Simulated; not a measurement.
# Al2H (doublet): one geometry, many settings at scale of all distances = 1.493

Aim: run Al2H (doublet) at one geometry under a spread of methods and options, and see what each costs and gives.

Program: an electronic-structure code, Gaussian basis. Level of theory: the settings change from run to run. These are calculated values, not measurements.

19 further runs of the same task are left out: 1 for a known fault of the program, 1 for a mislabelled method, 14 that didn't finish, 3 set aside as unsound or not needed.

## Step 1: The geometry

The geometry derives from a PBE0/def2-TZVP stationary point (not a proven minimum). All distances are scaled together.

3 atoms, charge 0, spin multiplicity 2.

Atoms are counted from 1 here; the program's logs count them from 0.

No contacts short enough for the rule that draws bonds.

## Step 2: MRCISD+Q(3,4)/STO-3G

in.yaml reads:

```yaml
crystal:
  periodic: [false, false, false]
  atoms:
    - {symbol: Al, position_ang: [0.000000, 0.000000, 0.526386]}
    - {symbol: Al, position_ang: [0.000000, 0.000000, -3.470282]}
    - {symbol: H, position_ang: [0.000000, 0.000000, 2.943896]}
basis:
  gaussian: {orbitals: STO-3G}
magnetization: {spin_polarized: false, initial_magnetization: 1}
correlation: {method: fic_mrcisd_q, electrons: all, active_space: {window: {electrons: 3, orbitals: 4}}}
```

Run with:

```
dft run in.yaml --threads 1 --pin off --events-out ev --progress --plain --max-ram 2393MiB
```

What it wrote, shortened:

```text
Functional definition: HF
  name "HF"
  cite "Fock, Z. Phys. 61, 126 (1930) doi:10.1007/BF01340294"
  parent pbe
[...]
191 factors; integrals over basis functions are off by at most 6.4e-5 eV
[...]
mean field -13013.46271043 eV, -478.2359337664 hartree, gradient 9.2e-7 eV, S^2 0.750000; 13 other end points of the search recorded, 0 dependent functions left out
reference -13013.46271043 eV, -478.2359337664 hartree; 14, 13 occupied and 5, 6 virtual orbitals, 191 factors
state -13014.48601836 eV, -478.2735396394 hartree
contracted CI cycle   1: correlation 0.00000000 eV, 0.0000000000 hartree, residual 9.15e0 eV
contracted CI cycle   2: correlation -1.54292502 eV, -0.0567014487 hartree, residual 3.84e0 eV
contracted CI cycle   3: correlation -1.67723140 eV, -0.0616371172 hartree, residual 6.53e-1 eV
contracted CI cycle   4: correlation -1.68582895 eV, -0.0619530712 hartree, residual 2.54e-1 eV
contracted CI cycle   5: correlation -1.68694024 eV, -0.0619939102 hartree, residual 6.97e-2 eV
contracted CI cycle   6: correlation -1.68698465 eV, -0.0619955424 hartree, residual 9.77e-3 eV
contracted CI cycle   7: correlation -1.68698641 eV, -0.0619956070 hartree, residual 3.50e-3 eV
contracted CI cycle   8: correlation -1.68698659 eV, -0.0619956137 hartree, residual 1.35e-3 eV
state -13014.48601836 eV, -478.2735396394 hartree; corrected -13016.28944358 eV, -478.3398142938 hartree
state -13014.18840887 eV, -478.2626026921 hartree
contracted CI cycle   1: correlation 0.00000000 eV, 0.0000000000 hartree, residual 9.33e0 eV
contracted CI cycle   2: correlation -1.69798470 eV, -0.0623997869 hartree, residual 3.08e0 eV
contracted CI cycle   3: correlation -1.91235124 eV, -0.0702776118 hartree, residual 6.72e-1 eV
contracted CI cycle   4: correlation -1.92733388 eV, -0.0708282137 hartree, residual 2.91e-1 eV
contracted CI cycle   5: correlation -1.92882997 eV, -0.0708831941 hartree, residual 6.33e-2 eV
contracted CI cycle   6: correlation -1.92890574 eV, -0.0708859787 hartree, residual 1.22e-2 eV
contracted CI cycle   7: correlation -1.92891292 eV, -0.0708862423 hartree, residual 1.02e-2 eV
contracted CI cycle   8: correlation -1.92891528 eV, -0.0708863292 hartree, residual 5.22e-3 eV
contracted CI cycle   9: correlation -1.92891586 eV, -0.0708863504 hartree, residual 2.10e-3 eV
state -13014.18840887 eV, -478.2626026921 hartree; corrected -13016.31832262 eV, -478.3408755789 hartree
state -13014.18840887 eV, -478.2626026921 hartree; corrected -13016.31832262 eV, -478.3408755789 hartree
the orbitals are reached from a further start. From the first start the search ends at -13014.48598907 eV, -478.2735385629 hartree
WARN: the results are in doubt because another end's mean lies 0.298 eV lower, and its corrected mean 0.029 eV higher
Total energy: -13016.31832262 eV, -478.3408755789 hartree
In doubt: another end's mean lies 0.298 eV lower, and its corrected mean 0.029 eV higher
```

Run time: 3 s. Hardware: 1 thread of Intel Xeon Platinum 8488C, shared host.

From the report: 6 determinants; active occupations 1.92, 1.00, 0.04, 0.04. Mind the lines of doubt at the end of the log.

## Step 3: CCSDT/6-31G

in.yaml reads:

```yaml
crystal:
  periodic: [false, false, false]
  atoms:
    - {symbol: Al, position_ang: [0.000000, 0.000000, 0.526386]}
    - {symbol: Al, position_ang: [0.000000, 0.000000, -3.470282]}
    - {symbol: H, position_ang: [0.000000, 0.000000, 2.943896]}
basis:
  gaussian: {orbitals: 6-31G}
magnetization: {spin_polarized: false, initial_magnetization: 1}
hamiltonian: {xc: {name: B3LYP}, pseudopotentials: {relativity: scalar}}
correlation: {method: ccsdt, electrons: outside_noble_gas}
```

The command is unchanged.

What it wrote, shortened:

```text
Functional definition: B3LYP
  name "B3LYP"
  cite "Stephens, Devlin, Chabalowski & Frisch, J. Phys. Chem. 98, 11623 (1994) doi:10.1021/j100096a001"
  cite "Becke, Phys. Rev. A 38, 3098 (1988) doi:10.1103/PhysRevA.38.3098"
  cite "Lee, Yang & Parr, Phys. Rev. B 37, 785 (1988) doi:10.1103/PhysRevB.37.785"
  cite "Vosko, Wilk & Nusair, Can. J. Phys. 58, 1200 (1980) doi:10.1139/p80-159"
[...]
534 factors; integrals over basis functions are off by at most 7.8e-8 eV
[...]
mean field -13227.51893011 eV, -486.1023547473 hartree, gradient 2.2e-6 eV, S^2 0.750000; 14 other end points of the search recorded, 0 dependent functions left out
[...]
10 core orbitals not correlated: weight in the atoms' cores, before any rotation towards them, 1.000 or more for the frozen orbitals, at most 0.000 for the correlated occupied ones
reference -13197.99535340 eV, -485.0173833150 hartree; 4, 3 occupied and 14, 15 virtual orbitals, 534 factors
second order -1.64691898 eV of doubles, -0.20224406 eV of singles
cycle   1  -2.36729778 eV  change   -5.2e-1 eV  update   1.0e-1
[...]
cycle  25  -2.81917305 eV  change    2.2e-7 eV  update   7.8e-7
Total energy: -13200.81452645 eV, -485.1209860136 hartree
Relativity: scalar
```

Run time: 10 s. Hardware: 1 thread of Intel Xeon Platinum 8488C, shared host.

From the report: correlation -2.8192 eV; T1 0.044; largest double amplitude 0.13. The orbitals are Kohn-Sham ones, so correlation energy and T1 don't compare with those on Hartree-Fock orbitals.

## Step 4: CCSD(T) on ROHF/6-31G

in.yaml, as its differences from that of step 3:

```diff
@@ -9,3 +9,3 @@
 magnetization: {spin_polarized: false, initial_magnetization: 1}
-hamiltonian: {xc: {name: B3LYP}, pseudopotentials: {relativity: scalar}}
-correlation: {method: ccsdt, electrons: outside_noble_gas}
+correlation: {method: ccsd_t, electrons: outside_noble_gas, diis_vectors: 4}
+output: {forces: true}
```

Same command.

What it wrote, shortened:

```text
Functional definition: HF
  name "HF"
  cite "Fock, Z. Phys. 61, 126 (1930) doi:10.1007/BF01340294"
  parent pbe
[...]
308 factors; integrals over basis functions are off by at most 1.6e-4 eV
[...]
mean field -13176.80156259 eV, -484.2385258681 hartree, gradient 2.2e-6 eV, S^2 0.750000; 13 other end points of the search recorded, 0 dependent functions left out
[...]
determinant -13176.80156259 eV, -484.2385258681 hartree, with singles and doubles -13179.25417398 eV, -484.3286576743 hartree
determinant -13176.57130274 eV, -484.2300639749 hartree, with singles and doubles -13179.03938461 eV, -484.3207643105 hartree
determinant -13174.91198524 eV, -484.1690851814 hartree, with singles and doubles -13177.76458614 eV, -484.2739163309 hartree
determinant -13174.28572169 eV, -484.1460704204 hartree, with singles and doubles -13177.53224408 eV, -484.2653779179 hartree
[...]
10 core orbitals not correlated: weight in the atoms' cores, before any rotation towards them, 1.000 or more for the frozen orbitals, at most 0.000 for the correlated occupied ones
reference -13176.80156259 eV, -484.2385258681 hartree; 4, 3 occupied and 14, 15 virtual orbitals, 308 factors
second order -1.46182275 eV of doubles, -0.00274542 eV of singles
cycle   1  -2.45144961 eV  change   -2.6e-6 eV  update   2.6e-6
[...]
cycle   7  -2.45145048 eV  change   -1.5e-7 eV  update   7.7e-8
perturbative correction -0.02752533 eV, -0.0010115372 hartree
[...]
Total energy: -13179.28053840 eV, -484.3296265489 hartree
Atom 0 at     0.000000     0.000000     0.526386 Å, force    -0.000000     0.000000     1.481831 eV/Å
Atom 1 at     0.000000     0.000000    -3.470282 Å, force     0.000000     0.000000     0.136354 eV/Å
Atom 2 at     0.000000     0.000000     2.943896 Å, force    -0.000000     0.000000    -1.618185 eV/Å
Dipole moment:     0.000000    -0.000000    -0.415645 e Å
```

It took 3.4 s on 1 thread of Intel Xeon Platinum 8488C, shared host.

From the report: correlation -2.4790 eV; T1 0.029; largest double amplitude 0.14.

## Step 5: MRCISD+Q(5,6)/6-31G

in.yaml, as its differences from that of step 4:

```diff
@@ -9,3 +9,3 @@
 magnetization: {spin_polarized: false, initial_magnetization: 1}
-correlation: {method: ccsd_t, electrons: outside_noble_gas, diis_vectors: 4}
-output: {forces: true}
+correlation: {method: fic_mrcisd_q, electrons: valence, active_space: {window: {electrons: 5, orbitals: 6}}}
+scf: {lower_state_search: light}
```

Same command.

What it wrote, shortened:

```text
Functional definition: HF
  name "HF"
  cite "Fock, Z. Phys. 61, 126 (1930) doi:10.1007/BF01340294"
  parent pbe
[...]
308 factors; integrals over basis functions are off by at most 1.6e-4 eV
[...]
mean field -13176.80156259 eV, -484.2385258681 hartree, gradient 2.2e-6 eV, S^2 0.750000; 11 other end points of the search recorded, 0 dependent functions left out
reference -13176.80156259 eV, -484.2385258681 hartree; 14, 13 occupied and 14, 15 virtual orbitals, 308 factors
state -13178.21309671 eV, -484.2903987903 hartree
contracted CI cycle   1: correlation 0.00000000 eV, 0.0000000000 hartree, residual 4.57e0 eV
contracted CI cycle   2: correlation -0.98470314 eV, -0.0361871730 hartree, residual 1.31e0 eV
contracted CI cycle   3: correlation -1.03686235 eV, -0.0381039887 hartree, residual 4.95e-1 eV
contracted CI cycle   4: correlation -1.04488186 eV, -0.0383987000 hartree, residual 1.89e-1 eV
[...]
contracted CI cycle   8: correlation -1.41060590 eV, -0.0518388108 hartree, residual 1.03e-2 eV
contracted CI cycle   9: correlation -1.41061030 eV, -0.0518389722 hartree, residual 3.90e-3 eV
contracted CI cycle  10: correlation -1.41061093 eV, -0.0518389954 hartree, residual 1.67e-3 eV
contracted CI cycle  11: correlation -1.41061105 eV, -0.0518389999 hartree, residual 8.09e-4 eV
contracted CI cycle  12: correlation -1.41061107 eV, -0.0518390008 hartree, residual 3.46e-4 eV
state -13177.78723777 eV, -484.2747487629 hartree; corrected -13179.33200069 eV, -484.3315177534 hartree
state -13177.79924817 eV, -484.2751901370 hartree; corrected -13179.33331208 eV, -484.3315659458 hartree
the orbitals are reached from a further start. From the first start the search ends at -13178.21307044 eV, -484.2903978251 hartree
WARN: the results are in doubt because another end's mean lies 0.414 eV lower, and its corrected mean 0.004 eV higher
Total energy: -13179.33331208 eV, -484.3315659458 hartree
In doubt: another end's mean lies 0.414 eV lower, and its corrected mean 0.004 eV higher
```

Wall time 5.5 s (1 thread of Intel Xeon Platinum 8488C, shared host).

From the report: 76 determinants; active occupations 1.95, 1.91, 1.00, 0.05, 0.04, 0.04. Mind the lines of doubt at the end of the log.

## Step 6: CCSDT on ROHF/def2-SVP

in.yaml reads:

```yaml
crystal:
  periodic: [false, false, false]
  atoms:
    - {symbol: Al, position_ang: [0.000000, 0.000000, 0.526386]}
    - {symbol: Al, position_ang: [0.000000, 0.000000, -3.470282]}
    - {symbol: H, position_ang: [0.000000, 0.000000, 2.943896]}
basis:
  gaussian: {orbitals: def2-SVP}
magnetization: {spin_polarized: false, initial_magnetization: 1}
correlation: {method: ccsdt, electrons: valence}
```

Launched as before.

What it wrote, shortened:

```text
Functional definition: HF
  name "HF"
  cite "Fock, Z. Phys. 61, 126 (1930) doi:10.1007/BF01340294"
  parent pbe
[...]
604 factors; integrals over basis functions are off by at most 1.4e-7 eV
[...]
mean field -13173.29302253 eV, -484.1095893994 hartree, gradient 1.6e-6 eV, S^2 0.750000; 13 other end points of the search recorded, 0 dependent functions left out
[...]
determinant -13173.29302253 eV, -484.1095893994 hartree, with singles and doubles -13176.61680621 eV, -484.2317361964 hartree
determinant -13173.09670706 eV, -484.1023749390 hartree, with singles and doubles -13176.44185394 eV, -484.2253068192 hartree
determinant -13171.37514457 eV, -484.0391086841 hartree, with singles and doubles -13175.00980399 eV, -484.1726799543 hartree
determinant -13170.60324077 eV, -484.0107417428 hartree, with singles and doubles -13174.65486686 eV, -484.1596362555 hartree
determinant -13173.29302253 eV, -484.1095893994 hartree, with singles and doubles -13176.61583260 eV, -484.2317004170 hartree
determinant -13173.09670706 eV, -484.1023749390 hartree, with singles and doubles -13176.44139073 eV, -484.2252897964 hartree
[...]
10 core orbitals not correlated: weight in the atoms' cores, before any rotation towards them, 1.000 or more for the frozen orbitals, at most 0.000 for the correlated occupied ones
reference -13173.29302253 eV, -484.1095893994 hartree; 4, 3 occupied and 27, 28 virtual orbitals, 604 factors
second order -2.24341477 eV of doubles, -0.03985145 eV of singles
cycle   1  -2.89861806 eV  change   -6.1e-1 eV  update   9.9e-2
[...]
cycle  25  -3.42815614 eV  change    6.0e-7 eV  update   6.3e-7
Total energy: -13176.72117867 eV, -484.2355718138 hartree
```

Wall time 10 s (1 thread of Intel Xeon Platinum 8488C, shared host).

From the report: correlation -3.4282 eV; T1 0.032; largest double amplitude 0.12.

## Step 7: HF/6-31G

in.yaml reads:

```yaml
crystal:
  periodic: [false, false, false]
  atoms:
    - {symbol: Al, position_ang: [0.000000, 0.000000, 0.526386]}
    - {symbol: Al, position_ang: [0.000000, 0.000000, -3.470282]}
    - {symbol: H, position_ang: [0.000000, 0.000000, 2.943896]}
basis:
  gaussian: {orbitals: 6-31G}
magnetization: {spin_polarized: true, initial_magnetization: 1}
hamiltonian: {xc: hf}
scf: {lower_state_search: off}
output: {forces: true, orbitals: {seedname: orbitals}}
```

Launched as before.

What it wrote, shortened:

```text
Functional definition: HF
  name "HF"
  cite "Fock, Z. Phys. 61, 126 (1930) doi:10.1007/BF01340294"
  parent pbe
[...]
308 factors; integrals over basis functions are off by at most 1.6e-4 eV
[...]
mean field -13176.84927377 eV, -484.2402792217 hartree, gradient 1.1e-6 eV, S^2 0.996241; 0 other end points of the search recorded, 0 dependent functions left out
[...]
reference -13176.84927377 eV, -484.2402792217 hartree; 14, 13 occupied and 14, 15 virtual orbitals, 308 factors
Total energy: -13176.84927377 eV, -484.2402792217 hartree
Atom 0 at     0.000000     0.000000     0.526386 Å, force    -0.000000    -0.000000     1.595471 eV/Å
Atom 1 at     0.000000     0.000000    -3.470282 Å, force    -0.000000     0.000000     0.077034 eV/Å
Atom 2 at     0.000000     0.000000     2.943896 Å, force    -0.000000     0.000000    -1.672504 eV/Å
Dipole moment:     0.000000     0.000000    -0.346318 e Å
Checks for a lower state left out: stability, starts, cluster_reference, orbital_swaps, neighbouring_geometries, increment
```

Run time: 0.33 s. Hardware: 1 thread of Intel Xeon Platinum 8488C, shared host.

From the report: ⟨S²⟩ of the determinant 0.996 (pure doublet: 0.75).

## Step 8: HF/6-31G

in.yaml, as its differences from that of step 7:

```diff
@@ -8,5 +8,5 @@
   gaussian: {orbitals: 6-31G}
-magnetization: {spin_polarized: true, initial_magnetization: 1}
+magnetization: {spin_polarized: false, initial_magnetization: 1}
 hamiltonian: {xc: hf}
-scf: {lower_state_search: off}
+accuracy: high
 output: {forces: true, orbitals: {seedname: orbitals}}
```

Launched as before.

What it wrote, shortened:

```text
Functional definition: HF
  name "HF"
  cite "Fock, Z. Phys. 61, 126 (1930) doi:10.1007/BF01340294"
  parent pbe
[...]
559 factors; integrals over basis functions are off by at most 2.9e-9 eV
[...]
mean field -13176.80157005 eV, -484.2385261423 hartree, gradient 2.1e-8 eV, S^2 0.750000; 5 other end points of the search recorded, 0 dependent functions left out
[...]
reference -13176.80157005 eV, -484.2385261423 hartree; 14, 13 occupied and 14, 15 virtual orbitals, 559 factors
Total energy: -13176.80157005 eV, -484.2385261423 hartree
Atom 0 at     0.000000     0.000000     0.526386 Å, force    -0.000000    -0.000000     2.198727 eV/Å
Atom 1 at     0.000000     0.000000    -3.470282 Å, force     0.000000    -0.000000     0.038944 eV/Å
Atom 2 at     0.000000     0.000000     2.943896 Å, force    -0.000000     0.000000    -2.237671 eV/Å
Dipole moment:     0.000000     0.000000    -0.548562 e Å
```

Wall time 0.97 s (1 thread of Intel Xeon Platinum 8488C, shared host).

## Step 9: CISD/6-31++G**

in.yaml reads:

```yaml
crystal:
  periodic: [false, false, false]
  atoms:
    - {symbol: Al, position_ang: [0.000000, 0.000000, 0.526386]}
    - {symbol: Al, position_ang: [0.000000, 0.000000, -3.470282]}
    - {symbol: H, position_ang: [0.000000, 0.000000, 2.943896]}
basis:
  gaussian: {orbitals: "6-31++G**"}
magnetization: {spin_polarized: false, initial_magnetization: 1}
correlation: {active_space: {ras: {orbitals: [3, 1, 38], electrons: 7, max_holes: 2, max_particles: 2}, fixed_orbitals: true}}
scf: {lower_state_search: off}
```

Same command.

What it wrote, shortened:

```text
Functional definition: HF
  name "HF"
  cite "Fock, Z. Phys. 61, 126 (1930) doi:10.1007/BF01340294"
  parent pbe
[...]
417 factors; integrals over basis functions are off by at most 7.4e-4 eV
[...]
mean field -13177.00507986 eV, -484.2460049899 hartree, gradient 2.1e-6 eV, S^2 0.750000; 0 other end points of the search recorded, 0 dependent functions left out
reference -13177.00507986 eV, -484.2460049899 hartree; 14, 13 occupied and 38, 39 virtual orbitals, 417 factors
state -13180.04265957 eV, -484.3576339854 hartree
Total energy: -13180.04265957 eV, -484.3576339854 hartree
Checks for a lower state left out: stability, starts, cluster_reference, orbital_swaps, neighbouring_geometries, increment
```

Run time: 1.6 s. Hardware: 1 thread of Intel Xeon Platinum 8488C, shared host.

From the report: 11,466 determinants.

[end of part 1 of 2]
